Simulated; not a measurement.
Sn, first-principles data

Sn:
```xyz
2
Lattice="-2.9283 2.9283 1.5676 2.9283 -2.9283 1.5676 2.9283 2.9283 -1.5676" Properties=species:S:1:pos:R:3 pbc="T T T"
Sn     0.0000     2.9283     0.7838
Sn     0.0000     0.0000     0.0000
```

Space group I4_1/amd (No. 141), β-Sn type; conventional cell a = b = 5.857 Å, c = 3.135 Å, α = β = γ = 90.00°.

Method: plane-wave PAW PBEsol. Structure relaxed to zero pressure with the same functional. Other levels are named where they apply.

Cell and energy:

```yaml
volume_per_atom: 26.88 Å³
density: 7.33 g/cm³
```

Electronic structure:

```yaml
electronic_character: metallic (no gap)
Density of states at the Fermi level: 0.46 states/eV per atom (mean over ±0.08 eV)
Gap with spin–orbit coupling: none (metallic)
```

Mechanics:

```yaml
Bulk modulus (Birch–Murnaghan fit): 56.2 GPa
Pressure derivative B′: 4.8
Elastic constants (relaxed ions, GPa): C11 = 73.6, C12 = 61.6, C13 = 31.3, C33 = 108, C44 = 23.2, C66 = 23.1
mechanical_stability: stable (all eigenvalues of C positive)
hill_bulk_and_shear_moduli: 56.0 and 19.1 GPa
Young's modulus: 51.4 GPa
Poisson's ratio: 0.35
debye_temperature_from_the_elastic_constants: 180 K
```

Phonons:

```yaml
highest_zone_centre_frequency: 130 cm⁻¹
zone_centre_stability: no imaginary mode at Γ
```

Measured values beside these (the calculation is for a static lattice, so differences also hold thermal and zero-point effects unless the basis says static lattice):

| quantity | measured | PBEsol | basis and source |
|---|---|---|---|
| B₀ (GPa) | 57.0 | 56.2 | temperature not stated; as given in Tao Chen, Fengbo Yuan, Jianchuan Liu et al., Physical Review Materials (2023), arXiv:2209.05059 |
| C11 (GPa) | 75.3 | 73.6 | temperature not stated; as given in Daniel N. Blaschke, Journal of Physics and Chemistry of Solids (2018), arXiv:1804.01586 |
| C12 (GPa) | 61.6 | 61.6 | temperature not stated; as given in Daniel N. Blaschke, Journal of Physics and Chemistry of Solids (2018), arXiv:1804.01586 |
| C13 (GPa) | 44.0 | 31.3 | temperature not stated; as given in Daniel N. Blaschke, Journal of Physics and Chemistry of Solids (2018), arXiv:1804.01586 |
| C33 (GPa) | 95.5 | 108 | temperature not stated; as given in Daniel N. Blaschke, Journal of Physics and Chemistry of Solids (2018), arXiv:1804.01586 |
| C44 (GPa) | 21.9 | 23.2 | temperature not stated; as given in Daniel N. Blaschke, Journal of Physics and Chemistry of Solids (2018), arXiv:1804.01586 |

The PBEsol relaxation kept the symmetry of its start. As this level gives no gap, shear constants depend on the k-mesh and smearing (Fermi–Dirac, 0.1 eV here). As this level gives no gap, phonon frequencies hold no LO–TO term and depend on the k-mesh and smearing (Fermi–Dirac, 0.1 eV here). Axis ratios of metals converge slowly with the k-mesh, so a and c are less sure than the volume. On the denser mesh and wider smearing of the elastic run this cell carries a stress of 0.4 GPa. Spin–orbit coupling is left out wherever it is not named.

Potentials: the earlier of the program's two PAW sets. The files were generated under PBE; for other functionals the program regenerates the frozen cores, and for LDA and PBEsol the local potential too.
